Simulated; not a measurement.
# AlBH (doublet): trial inputs and their diagnosis at distance Al2–H3 = 2.161 Å

2 inputs are run for AlBH (doublet) as typed; the log has to tell whether the result can be used and what must change.

Method: the settings change from run to run; program: unnamed code, Gaussian basis.

22 further runs of the same task are left out: 4 for a known fault of the program, 13 that didn't finish, 5 set aside as unsound or not needed.

### Step 1. The geometry

The geometry derives from a PBE0/def2-TZVP stationary point (not a proven minimum). One bond is set to the value named and the two fragments are kept rigid.

3 atoms, charge 0, spin multiplicity 2.

Atoms are counted from 1 here; the program's logs count them from 0.

Bond lengths: B1–Al2 2.077 Å.

### Step 2. Try 1

Contents of in.yaml:

```yaml
crystal:
  periodic: [false, false, false]
  atoms:
    - {symbol: B, position_ang: [0.000000, -0.127907, 1.525555]}
    - {symbol: Al, position_ang: [0.000000, 0.107698, -0.537694]}
    - {symbol: H, position_ang: [0.000000, -1.511052, -1.969326]}
basis:
  gaussian: {orbitals: 6-31G}
magnetization: {spin_polarized: false, initial_magnetization: 1}
correlation: {active_space: {window: {electrons: 7, orbitals: 2}}}
```

On the command line:

```sh
dft run in.yaml --threads 1 --pin off --events-out ev --progress --plain --max-ram 2393MiB
```

Standard output:

```text
Functional definition: HF
  name "HF"
  cite "Fock, Z. Phys. 61, 126 (1930) doi:10.1007/BF01340294"
  parent pbe
  exchange = exact_x
  correlation = 0
296 factors; integrals over basis functions are off by at most 1.2e-4 eV
mean field evaluation 1: about -7261.3537 eV, gradient 1.1e1 eV
mean field evaluation 2: about -7261.3674 eV, gradient 1.1e1 eV
mean field evaluation 4: about -7262.7456 eV, gradient 1.6e0 eV
mean field evaluation 8: about -7262.8009 eV, gradient 3.7e-1 eV
mean field evaluation 16: about -7262.8108 eV, gradient 5.6e-6 eV
mean field evaluation 32: about -7263.0335 eV, gradient 1.8e-5 eV
mean field evaluation 64: about -7262.8075 eV, gradient 5.9e-1 eV
mean field evaluation 96: about -7260.8234 eV, gradient 1.3e1 eV
mean field evaluation 128: about -7262.8108 eV, gradient 3.4e-2 eV
mean field evaluation 160: about -7260.6360 eV, gradient 6.3e0 eV
mean field evaluation 192: about -7262.8108 eV, gradient 6.3e-3 eV
mean field -7263.03350284 eV, -266.9115581683 hartree, gradient 2.9e-6 eV, S^2 0.750000; 13 other end points of the search recorded, 0 dependent functions left out
reference -7263.03350284 eV, -266.9115581683 hartree; 10, 9 occupied and 14, 15 virtual orbitals, 296 factors
Error: 7 electrons in 2 orbitals form no window around the highest filled level of the reference
```

It took 0.36 s on 1 thread of Arm Neoverse V2, shared host.

**Diagnosis.** The run stopped with an error. The active window can't be built from these electrons and orbitals. To mend it, choose counts that fit the spin, the electrons and the basis.

### Step 3. Try 2

Contents of in.yaml:

```yaml
crystal:
  periodic: [false, false, false]
  atoms:
    - {symbol: B, position_ang: [0.000000, -0.127907, 1.525555]}
    - {symbol: Al, position_ang: [0.000000, 0.107698, -0.537694]}
    - {symbol: H, position_ang: [0.000000, -1.511052, -1.969326]}
basis:
  gaussian: {orbitals: 6-31G}
magnetization: {spin_polarized: true, initial_magnetization: 9}
correlation: {method: ccsdt, electrons: valence, diis_vectors: 12}
```

The command is unchanged.

Standard output, shortened:

```text
Functional definition: HF
  name "HF"
  cite "Fock, Z. Phys. 61, 126 (1930) doi:10.1007/BF01340294"
  parent pbe
[...]
511 factors; integrals over basis functions are off by at most 1.6e-7 eV
[...]
mean field -7179.50125136 eV, -263.8418045469 hartree, gradient 8.0e-10 eV, S^2 24.750012; 16 other end points of the search recorded, 0 dependent functions left out
determinant -7179.50125136 eV, -263.8418045469 hartree, with singles and doubles -7179.89409273 eV, -263.8562412009 hartree
determinant -7179.49531349 eV, -263.8415863340 hartree, with singles and doubles -7179.88759998 eV, -263.8560025965 hartree
determinant -7179.31288126 eV, -263.8348820731 hartree, with singles and doubles -7179.70698507 eV, -263.8493651212 hartree
determinant -7176.25798736 eV, -263.7226167933 hartree, with singles and doubles -7176.73672628 eV, -263.7402101240 hartree
determinant -7176.15182610 eV, -263.7187154389 hartree, with singles and doubles -7176.61911533 eV, -263.7358880014 hartree
determinant -7176.11664992 eV, -263.7174227378 hartree, with singles and doubles -7176.59897643 eV, -263.7351479102 hartree
determinant -7179.50125136 eV, -263.8418045469 hartree, with singles and doubles -7179.89476729 eV, -263.8562659904 hartree
determinant -7179.49531349 eV, -263.8415863340 hartree, with singles and doubles -7179.88807034 eV, -263.8560198822 hartree
determinant -7179.31288126 eV, -263.8348820731 hartree, with singles and doubles -7179.70750875 eV, -263.8493843659 hartree
reference -7179.50125136 eV, -263.8418045469 hartree; 14, 5 occupied and 10, 19 virtual orbitals, 511 factors
second order -0.28086713 eV of doubles, -0.00000000 eV of singles
cycle   1  -0.35411906 eV  change   -7.3e-2 eV  update   2.3e-2
[...]
cycle  26  -0.39546226 eV  change    1.1e-6 eV  update   2.0e-6
Total energy: -7179.89671363 eV, -263.8563375170 hartree
```

Run time: 7.5 s. Hardware: 1 thread of Arm Neoverse V2, shared host.

What is wrong: The run converged, which proves nothing about the input. Far too many unpaired electrons are asked for. Its energy belongs to the state of multiplicity 10, not to the doublet that was meant. Cure: set initial_magnetization to that of the wanted state.

### Step 4. How the runs ended

| try | level | ended | cause | time |
| --- | --- | --- | --- | --- |
| 1 | CASSCF(7,2)/6-31G | stopped by an error | the active window can't be built from these electrons and orbitals | 0.36 s |
| 2 | CCSDT on UHF/6-31G | converged | far too many unpaired electrons are asked for | 7.5 s |

1 stopped by an error, 1 converged. The input that converges on a wrong geometry or spin is the dangerous one: no error points at it, so geometry and ⟨S²⟩ have to be checked.
